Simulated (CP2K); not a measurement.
# r2SCAN/aug-cc-pVTZ run of H2S (hydrogen sulfide)

Aim: the vertical singlet–triplet gap of H2S (hydrogen sulfide) at r2SCAN/aug-cc-pVTZ, from 2 runs. 

The calculation is run with CP2K 2026.2.

3 further runs of the same task are left out: 2 that didn't finish, 1 set aside as unsound or not needed.

**Experimental background.**

NIST CCCBDB quotes, for the gas: dipole moment 0.97 D.

The results are compared with them further down.

## 1. The structure to begin with

The species is H2S (3 atoms), meant as a singlet with charge 0. As SMILES, `S`. The coordinates come from a PBE0-D4/def2-TZVP relaxation.

Bond lengths: S1–H2 1.341 Å, S1–H3 1.341 Å. Angles: H2–S1–H3 92.3°.

## 2. A single-point energy at r2SCAN/aug-cc-pVTZ

Contents of run.inp:

```
&FORCE_EVAL
  METHOD Quickstep
  &DFT
    BASIS_SET_FILE_NAME ./aug_cc_pvtz.basis
    POTENTIAL_FILE_NAME POTENTIAL
    CHARGE 0
    MULTIPLICITY 1
    &QS
      METHOD GAPW
      EPS_DEFAULT 1.0E-10
    &END QS
    &MGRID
      CUTOFF 280
      REL_CUTOFF 50
      NGRIDS 4
    &END MGRID
    &POISSON
      PERIODIC NONE
      POISSON_SOLVER MULTIPOLE
    &END POISSON
    &SCF
      SCF_GUESS ATOMIC
      EPS_SCF 1.0E-07
      MAX_SCF 100
      ADDED_MOS 10
      &DIAGONALIZATION
        ALGORITHM STANDARD
      &END DIAGONALIZATION
      &MIXING
        METHOD DIRECT_P_MIXING
        ALPHA 0.4
      &END MIXING
    &END SCF
    &XC
      &XC_FUNCTIONAL
        &MGGA_X_R2SCAN
        &END MGGA_X_R2SCAN
        &MGGA_C_R2SCAN
        &END MGGA_C_R2SCAN
      &END XC_FUNCTIONAL
    &END XC
    &PRINT
      &MOMENTS
        PERIODIC F
        REFERENCE COM
        MAX_MOMENT 1
      &END MOMENTS
      &MO ON
        ENERGIES T
        OCCUPATION_NUMBERS T
        NDIGITS 6
        &EACH
          QS_SCF 0
        &END EACH
        ADD_LAST NUMERIC
      &END MO
      &LOWDIN ON
      &END LOWDIN
      &HIRSHFELD OFF
      &END HIRSHFELD
      &MO_MOLDEN ON
        NDIGITS 8
      &END MO_MOLDEN
    &END PRINT
  &END DFT
  &SUBSYS
    &CELL
      ABC [angstrom] 9.7 10.3 9.3
      PERIODIC NONE
    &END CELL
    &COORD
      UNIT bohr
      S      0.9363593    -0.5302572     0.4609042
      H      0.1850042     1.8853798     0.3068915
      H     -1.1213635    -1.3551226    -0.7677957
    &END COORD
    &TOPOLOGY
      &CENTER_COORDINATES
      &END CENTER_COORDINATES
    &END TOPOLOGY
    &KIND S
      BASIS_SET aug-cc-pVTZ
      POTENTIAL ALL
      LEBEDEV_GRID 194
      RADIAL_GRID 100
    &END KIND
    &KIND H
      BASIS_SET aug-cc-pVTZ
      POTENTIAL ALL
      LEBEDEV_GRID 194
      RADIAL_GRID 100
    &END KIND
  &END SUBSYS
&END FORCE_EVAL

&GLOBAL
  PROJECT_NAME run
  RUN_TYPE ENERGY
  PRINT_LEVEL MEDIUM
&END GLOBAL
```

On the command line:

```sh
$ OMP_NUM_THREADS=1 cp2k.psmp -i run.inp > run.out 2>&1
```

What it wrote:

```text
CP2K| version string:                                       CP2K version 2026.2
[...]
 GLOBAL| Method name                                                        CP2K
[...]
 GLOBAL| Run type                                                         ENERGY
[...]
 DFT| Spin restricted Kohn-Sham (RKS) calculation                            RKS
 DFT| Multiplicity                                                             1
[...]
 DFT| Charge                                                                   0
[...]
 FUNCTIONAL| MGGA_X_R2SCAN:
[...]
 FUNCTIONAL| MGGA_C_R2SCAN:
[...]
 QS| Method:                                                                GAPW
[...]
 QS| Density cutoff [a.u.]:                                                140.0
[...]
 QS| Relative density cutoff [a.u.]:                                        25.0
[...]
                             - Atoms:                                          3
[...]
                             - Spherical basis functions:                     96
[...]
 Number of electrons:                                                         18
[...]
     1 P_Mix/Diag. 0.40E+00    1.5     1.02507856      -399.4007624215 -3.99E+02
[...]
    14 DIIS/Diag.  0.28E-07    1.6     0.00000002      -399.3794185456  2.84E-13
  *** SCF run converged in    14 steps ***
[...]
  Overlap energy of the core charge distribution:               0.00000064154554
  Self energy of the core charge distribution:               -174.76444004657884
  Core Hamiltonian energy:                                   -227.37789087753694
  Hartree energy:                                              40.75920012840279
  Exchange-correlation energy:                                 -3.99059582887113
[...]
                     Mulliken Population Analysis
 #  Atom  Element  Kind  Atomic population                           Net charge
       1     S        1         16.223435                             -0.223435
       2     H        2          0.888685                              0.111315
       3     H        2          0.887880                              0.112120
 # Total charge                             18.000000                 -0.000000
[...]
  Dipole moment [Debye]
    X= -0.8492287E+00 Y=  0.4794540E+00 Z= -0.4193355E+00  Total=      1.0615592
 ENERGY| Total FORCE_EVAL ( QS ) energy [hartree]           -399.379418545611600
[...]
```

It took 23 s on 1 thread of Arm Neoverse V1, shared host; peak memory 0.6 GiB.

## 3. The triplet

Contents of calc.inp:

```
&GLOBAL
  PROJECT_NAME calc
  RUN_TYPE ENERGY
  PRINT_LEVEL MEDIUM
&END GLOBAL

&FORCE_EVAL
  METHOD QS
  &DFT
    BASIS_SET_FILE_NAME ./aug_cc_pvtz.basis
    POTENTIAL_FILE_NAME POTENTIAL
    MULTIPLICITY 3
    UKS T
    &QS
      METHOD GAPW
      EPS_DEFAULT 1.0E-10
    &END QS
    # real-space grids
    &MGRID
      CUTOFF 280
      REL_CUTOFF 50
      NGRIDS 4
    &END MGRID
    # no periodic images
    &POISSON
      PERIODIC NONE
      POISSON_SOLVER MULTIPOLE
    &END POISSON
    &SCF
      SCF_GUESS ATOMIC
      EPS_SCF 1.0E-07
      MAX_SCF 80
      ADDED_MOS 10
      &DIAGONALIZATION
        ALGORITHM STANDARD
      &END DIAGONALIZATION
      &MIXING
        METHOD DIRECT_P_MIXING
        ALPHA 0.4
      &END MIXING
    &END SCF
    &XC
      &XC_FUNCTIONAL
        &MGGA_X_R2SCAN
        &END MGGA_X_R2SCAN
        &MGGA_C_R2SCAN
        &END MGGA_C_R2SCAN
      &END XC_FUNCTIONAL
    &END XC
    &PRINT
      &MOMENTS
        PERIODIC F
        REFERENCE COM
        MAX_MOMENT 1
      &END MOMENTS
      &MO ON
        ENERGIES T
        OCCUPATION_NUMBERS T
        NDIGITS 6
        &EACH
          QS_SCF 0
        &END EACH
        ADD_LAST NUMERIC
      &END MO
      &LOWDIN ON
      &END LOWDIN
      &HIRSHFELD OFF
      &END HIRSHFELD
    &END PRINT
  &END DFT
  # structure
  &SUBSYS
    # box in angstrom
    &CELL
      ABC 9.7 10.3 9.3
      PERIODIC NONE
    &END CELL
    &COORD
      UNIT bohr
      S      0.9363593    -0.5302572     0.4609042
      H      0.1850042     1.8853798     0.3068915
      H     -1.1213635    -1.3551226    -0.7677957
    &END COORD
    &TOPOLOGY
      &CENTER_COORDINATES
      &END CENTER_COORDINATES
    &END TOPOLOGY
    &KIND S
      BASIS_SET aug-cc-pVTZ
      POTENTIAL ALL
      LEBEDEV_GRID 194
      RADIAL_GRID 100
    &END KIND
    &KIND H
      BASIS_SET aug-cc-pVTZ
      POTENTIAL ALL
      LEBEDEV_GRID 194
      RADIAL_GRID 100
    &END KIND
  &END SUBSYS
&END FORCE_EVAL
```

On the command line:

```sh
$ OMP_NUM_THREADS=1 cp2k.psmp -i calc.inp > calc.out 2>&1
```

What it wrote:

```text
CP2K| version string:                                       CP2K version 2026.2
[...]
 GLOBAL| Method name                                                        CP2K
[...]
 GLOBAL| Run type                                                         ENERGY
[...]
 DFT| Spin unrestricted (spin-polarized) Kohn-Sham calculation               UKS
 DFT| Multiplicity                                                             3
[...]
 DFT| Charge                                                                   0
[...]
 FUNCTIONAL| MGGA_X_R2SCAN:
[...]
 FUNCTIONAL| MGGA_C_R2SCAN:
[...]
 QS| Method:                                                                GAPW
[...]
 QS| Density cutoff [a.u.]:                                                140.0
[...]
 QS| Relative density cutoff [a.u.]:                                        25.0
[...]
                             - Atoms:                                          3
[...]
                             - Spherical basis functions:                     96
[...]
 Number of electrons:                                                         10
[...]
     1 P_Mix/Diag. 0.40E+00    2.9     0.51271831      -399.4756021446 -3.99E+02
[...]
    46 DIIS/Diag.  0.75E-08    3.2     0.00000006      -399.1768928005  1.48E-12
  *** SCF run converged in    46 steps ***
[...]
  Overlap energy of the core charge distribution:               0.00000064154554
  Self energy of the core charge distribution:               -174.76444004657884
  Core Hamiltonian energy:                                   -227.18530117969561
  Hartree energy:                                              40.82428930985071
  Exchange-correlation energy:                                 -3.99714812963937
[...]
  Ideal and single determinant S**2 :                    2.000000       2.008742
[...]
                     Mulliken Population Analysis
 #  Atom  Element  Kind  Atomic population (alpha,beta) Net charge  Spin moment
       1     S        1         8.858420     7.286143    -0.144563     1.572277
       2     H        2         0.597452     0.354413     0.048135     0.243039
       3     H        2         0.544128     0.359445     0.096427     0.184684
 # Total charge and spin       10.000000     8.000000     0.000000     2.000000
[...]
  Dipole moment [Debye]
    X= -0.1497065E+00 Y= -0.2657839E-01 Z= -0.8669315E-01  Total=      0.1750261
 ENERGY| Total FORCE_EVAL ( QS ) energy [hartree]           -399.176892800506948
[...]
```

It took 2.4 min on 1 thread of Arm Neoverse V1, shared host; peak memory 0.74 GiB.

## 4. What came out

Level: r2SCAN/aug-cc-pVTZ.

| quantity | value |
| --- | --- |
| singlet: total energy | -399.37942 Eh |
| singlet: dipole moment | 1.06 D |
| singlet: HOMO energy | -6.54 eV |
| singlet: LUMO energy | -0.14 eV |
| singlet: HOMO–LUMO gap | 6.40 eV |
| triplet: total energy | -399.17689 Eh |
| triplet: dipole moment | 0.18 D |
| triplet: HOMO energy (highest over α and β) | -1.63 eV |
| triplet: ⟨S²⟩ | 2.009 |
| vertical energy of the triplet above the singlet | 5.511 eV |

In words: At this shape the triplet lies 5.51 eV (532 kJ/mol) above the singlet. At r2SCAN/aug-cc-pVTZ: Experiment gives 0.97 D for the dipole moment (NIST CCCBDB), so the computed value is 0.09 D (9 %) too high.
